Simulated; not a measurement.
**Property card for In₂O₃**

In₂O₃:
```
CELL_PARAMETERS angstrom
      2.75636     1.59138     4.84469
     -2.75636     1.59138     4.84469
      0.00000    -3.18277     4.84469
ATOMIC_POSITIONS crystal
  In 0.14255 0.14255 0.14255
  In 0.85745 0.85745 0.85745
  In 0.35745 0.35745 0.35745
  In 0.64255 0.64255 0.64255
  O  0.54580 0.25000 0.95420
  O  0.45420 0.75000 0.04580
  O  0.95420 0.54580 0.25000
  O  0.04580 0.45420 0.75000
  O  0.25000 0.95420 0.54580
  O  0.75000 0.04580 0.45420
```

Space group R-3c (No. 167), corundum; conventional cell a = b = 5.5127 Å, c = 14.5341 Å, α = β = 90.00°, γ = 120.00°.

Method: PBEsol (plane waves, PAW). Geometry: relaxed at this level of theory. Other levels are named where they apply.

### Cell and energy

- Volume per atom = 12.75 Å³
- Density = 7.23 g/cm³
- Formation energy from the elements (no fitted shifts) = -1.58 eV/atom

### Electronic structure

- Band gap = 1.11 eV (indirect)
- Valence-band maximum = off the standard path, at k = (0.021, 0.031, 0.323) in fractions of the reciprocal vectors
- Conduction-band minimum = at Γ
- Smallest direct gap on the standard path = 1.16 eV
- Electron effective mass = 0.15 mₑ (isotropic)
- Electron effective mass with spin–orbit coupling = 0.15 mₑ (isotropic)
- HSE06 gap on the PBEsol cell = 2.73 eV
- Gap with spin–orbit coupling = 1.11 eV

### Mechanics

Bulk modulus (Birch–Murnaghan fit): 161 GPa
Pressure derivative B′: 4.0
Elastic constants (relaxed ions, GPa): C11 = 282, C12 = 151, C13 = 113, C14 = 7.3, C33 = 209, C44 = 60.6
Mechanical stability: stable (all eigenvalues of C positive)
Hill bulk and shear moduli: 166 and 63.1 GPa
Young's modulus: 168 GPa
Poisson's ratio: 0.33
Debye temperature from the elastic constants: 422 K

### Dielectric response

Electronic dielectric constant ε∞ (DFPT): 5.24 (xx = yy), 4.98 (zz)
Static dielectric constant ε0 (ions relaxed, cell fixed): 12.2 (xx = yy), 15.1 (zz)
Born charges (a third of the trace): In +3.36, O -2.24 e

### Phonons

Highest zone-centre frequency (without LO–TO term): 589 cm⁻¹
Zone-centre stability: no imaginary mode at Γ
Dynamical stability on the path: stable (no imaginary branch)
Zero-point energy: 58.5 meV/atom
Vibrational entropy at 300 K: 21.6 J/(K·mol of atoms)

Measured values beside these (the calculation is for a static lattice, so differences also hold thermal and zero-point effects unless the basis says static lattice):

```tsv
quantity	measured	PBEsol	basis and source
gap (eV)	3.02	1.11 (1.11 with spin–orbit coupling); HSE06 2.73	optical gap; temperature not stated; as given in Jiangang He, Cesare Franchini, Journal of Physics Condensed Matter (2017), arXiv:1706.08159
```

The workflow started from a Materials Project entry (that database holds measured and hypothetical structures alike); the Crystallography Open Database files this formula in space group No. 167, but the cells were not matched. It is not the phase usual at ambient conditions (space group No. 206). Symmetry was held in the PBEsol relaxation. The references are the lowest solids computed at this level, not always the standard phases (solids in place of the gases). Spin–orbit coupling is left out wherever it is not named.

Potentials: the earlier of the program's two PAW sets. The files were generated under PBE; for other functionals the program regenerates the frozen cores, and for LDA and PBEsol the local potential too.
